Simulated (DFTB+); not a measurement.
DFTB+ input (SCC-DFTB): The folder sk holds the Slater-Koster set scc that CP2K ships.

```
Geometry = xyzFormat {
2

C     -0.00000000    -0.00000000    -0.16250200
H      0.00000000     0.00000000     0.97501202
}
Driver = GeometryOptimization {
  Optimizer = Rational {}
  MaxSteps = 500
  OutputPrefix = "geo_end"
  Convergence { GradElem = 1e-5 }
}
Hamiltonian = DFTB {
  SCC = Yes
  SCCTolerance = 1e-8
  MaxSCCIterations = 300
  Charge = 1
  SlaterKosterFiles = Type2FileNames {
    Prefix = "sk/"
    Separator = ""
    Suffix = ".spl"
    LowerCaseTypeName = Yes
  }
  MaxAngularMomentum {
    C = "p"
    H = "s"
  }
  Filling = Fermi { Temperature [K] = 0 }
}
ParserOptions { ParserVersion = 14 }
```

Output:

```
|===============================================================================
|
|  DFTB+ development version
|
|  Copyright (C) 2006 - 2025  DFTB+ developers group
|
|===============================================================================
|
|  When publishing results obtained with DFTB+, please cite the following
|  reference:
|
|    Recent Developments in DFTB+, a Software Package for Efficient Atomistic
|    Quantum Mechanical Simulations, J. Phys. Chem. A 129, 5373−5390 (2025).
|    [https://doi.org/10.1021/acs.jpca.5c01146]
|
|  You should also cite additional publications crediting the parametrization
|  data you use. Please consult the documentation of the SK-files for the
|  references.
|
|===============================================================================

Reading input file 'dftb_in.hsd'
Parser version: 14

--------------------------------------------------------------------------------
Reading SK-files:
./sk/cc.spl
./sk/ch.spl
./sk/hh.spl
Done.

Processed input in HSD format written to 'dftb_pin.hsd'

Starting initialization...
--------------------------------------------------------------------------------
WARNING!
-> Dipole printed for a charged system : origin dependent quantity
Mode:                        Geometry optimisation relaxation
Self consistent charges:     Yes
SCC-tolerance:                 0.100000E-07
Max. scc iterations:                    300
Shell resolved Hubbard:      No
Spin polarisation:           No
Nr. of up electrons:             2.000000
Nr. of down electrons:           2.000000
Periodic boundaries:         No
Electronic solver:           Relatively robust
Mixer:                       Broyden mixer
Mixing parameter:                  0.200000
Nr. of chrg. vec. in memory:            300
Max. SCC-cycles:                        300
Max. nr. of geometry steps:             500
Electronic temperature:              0.100000E-07 H      0.272114E-06 eV
Initial charges:             Set automatically (system chrg:   0.100E+01)
Included shells:             C:  s, p
                             H:  s
Extra options:
                             Mulliken analysis
Force type                   original

--------------------------------------------------------------------------------

***  Geometry step: 0

 iSCC Total electronic   Diff electronic      SCC error
    1   -0.14464592E+01    0.00000000E+00    0.20902306E-01
    2   -0.14464654E+01   -0.14464592E+01    0.14970823E-01
    3   -0.14464720E+01   -0.62196758E-05    0.61152994E-05
    4   -0.14464720E+01   -0.65471980E-05    0.14920687E-08

Total Energy:                       -1.4502890927 H          -39.4644 eV
Extrapolated to 0K:                 -1.4502890927 H          -39.4644 eV
Total Mermin free energy:           -1.4502890927 H          -39.4644 eV
Force related energy:               -1.4502890927 H          -39.4644 eV

>> Charges saved for restart in charges.bin

total energy  -1.4502891E+00 H       energy change -1.4502891E+00 H
gradient norm  3.6996338E-03 H/a0    max. gradient  2.6160362E-03 H/a0
step length    0.0000000E+00 a0      max. step      0.0000000E+00 a0

--------------------------------------------------------------------------------

***  Geometry step: 1

 iSCC Total electronic   Diff electronic      SCC error
    1   -0.14461366E+01    0.00000000E+00    0.12208348E-03
    2   -0.14461366E+01    0.33534839E-03    0.87384794E-04
    3   -0.14461366E+01   -0.21399704E-09    0.17700241E-09

Total Energy:                       -1.4502993439 H          -39.4647 eV
Extrapolated to 0K:                 -1.4502993439 H          -39.4647 eV
Total Mermin free energy:           -1.4502993439 H          -39.4647 eV
Force related energy:               -1.4502993439 H          -39.4647 eV

>> Charges saved for restart in charges.bin

total energy  -1.4502993E+00 H       energy change -1.0251212E-05 H
gradient norm  1.8479685E-03 H/a0    max. gradient  1.3067110E-03 H/a0
step length    3.6996338E-03 a0      max. step      2.6160362E-03 a0

--------------------------------------------------------------------------------

***  Geometry step: 2

 iSCC Total electronic   Diff electronic      SCC error
    1   -0.14458030E+01    0.00000000E+00    0.12214956E-03
    2   -0.14458030E+01    0.33356728E-03    0.87356624E-04
    3   -0.14458030E+01   -0.21646906E-09    0.17977420E-09

Total Energy:                       -1.4503028094 H          -39.4647 eV
Extrapolated to 0K:                 -1.4503028094 H          -39.4647 eV
Total Mermin free energy:           -1.4503028094 H          -39.4647 eV
Force related energy:               -1.4503028094 H          -39.4647 eV

>> Charges saved for restart in charges.bin

total energy  -1.4503028E+00 H       energy change -3.4654985E-06 H
gradient norm  3.5071274E-05 H/a0    max. gradient  2.4799135E-05 H/a0
step length    3.6921970E-03 a0      max. step      2.6107775E-03 a0

--------------------------------------------------------------------------------

***  Geometry step: 3

 iSCC Total electronic   Diff electronic      SCC error
    1   -0.14457999E+01    0.00000000E+00    0.11603954E-05
    2   -0.14457999E+01    0.31632185E-05    0.82986173E-06
    3   -0.14457999E+01   -0.20206059E-13    0.17763568E-13

Total Energy:                       -1.4503028103 H          -39.4647 eV
Extrapolated to 0K:                 -1.4503028103 H          -39.4647 eV
Total Mermin free energy:           -1.4503028103 H          -39.4647 eV
Force related energy:               -1.4503028103 H          -39.4647 eV

>> Charges saved for restart in charges.bin

total energy  -1.4503028E+00 H       energy change -9.3107788E-10 H
gradient norm  1.8019959E-05 H/a0    max. gradient  1.2742035E-05 H/a0
step length    3.5071274E-05 a0      max. step      2.4799135E-05 a0

--------------------------------------------------------------------------------

***  Geometry step: 4

 iSCC Total electronic   Diff electronic      SCC error
    1   -0.14457982E+01    0.00000000E+00    0.59632333E-06
    2   -0.14457982E+01    0.16252540E-05    0.42646136E-06
    3   -0.14457982E+01   -0.62172489E-14    0.71054274E-14

Total Energy:                       -1.4503028105 H          -39.4647 eV
Extrapolated to 0K:                 -1.4503028105 H          -39.4647 eV
Total Mermin free energy:           -1.4503028105 H          -39.4647 eV
Force related energy:               -1.4503028105 H          -39.4647 eV

>> Charges saved for restart in charges.bin

total energy  -1.4503028E+00 H       energy change -2.4580982E-10 H
gradient norm  9.2598087E-06 H/a0    max. gradient  6.5476735E-06 H/a0
step length    1.8019959E-05 a0      max. step      1.2742035E-05 a0

Geometry converged

 Fermi distribution function

Geometry optimization step: 4

********************************************************************************
 iSCC Total electronic   Diff electronic      SCC error
    3   -0.14457982E+01   -0.62172489E-14    0.71054274E-14
********************************************************************************

 Total charge:     1.00000000

 Atomic gross charges (e)
 Atom           Charge
    1       0.81456242
    2       0.18543758

Nr. of electrons (up):      4.00000000
Atom populations (up)
 Atom       Population
    1       3.18543758
    2       0.81456242

l-shell populations (up)
 Atom Sh.   l       Population
    1   1   0       1.84116562
    1   2   1       1.34427195
    2   1   0       0.81456242

Orbital populations (up)
 Atom Sh.   l   m       Population  Label
    1   1   0   0       1.84116562  s
    1   2   1  -1       0.00000000  p_y
    1   2   1   0       1.34427195  p_z
    1   2   1   1       0.00000000  p_x
    2   1   0   0       0.81456242  s

Fermi level:                        -0.6397272232 H          -17.4079 eV
Band energy:                        -3.2301517964 H          -87.8969 eV
TS:                                  0.0000000000 H            0.0000 eV
Band free energy (E-TS):            -3.2301517964 H          -87.8969 eV
Extrapolated E(0K):                 -3.2301517964 H          -87.8969 eV
Input / Output electrons (q):      4.0000000000      4.0000000000

Energy H0:                          -1.6443548821 H          -44.7452 eV
Energy SCC:                          0.1985566326 H            5.4030 eV
Total Electronic energy:            -1.4457982495 H          -39.3422 eV
Repulsive energy:                   -0.0045045611 H           -0.1226 eV
Total energy:                       -1.4503028105 H          -39.4647 eV
Extrapolated to 0:                  -1.4503028105 H          -39.4647 eV
Total Mermin free energy:           -1.4503028105 H          -39.4647 eV
Force related energy:               -1.4503028105 H          -39.4647 eV

Non-constrained calculation

SCC converged

Full geometry written in geo_end.{xyz|gen}

Warning: dipole moment is not defined absolutely!
Dipole moment:    0.00000000   -0.00000000    0.08821854 au
Dipole moment:    0.00000000   -0.00000000    0.22422917 Debye

Geometry converged
```

The dipole moment of an ion depends on the origin.
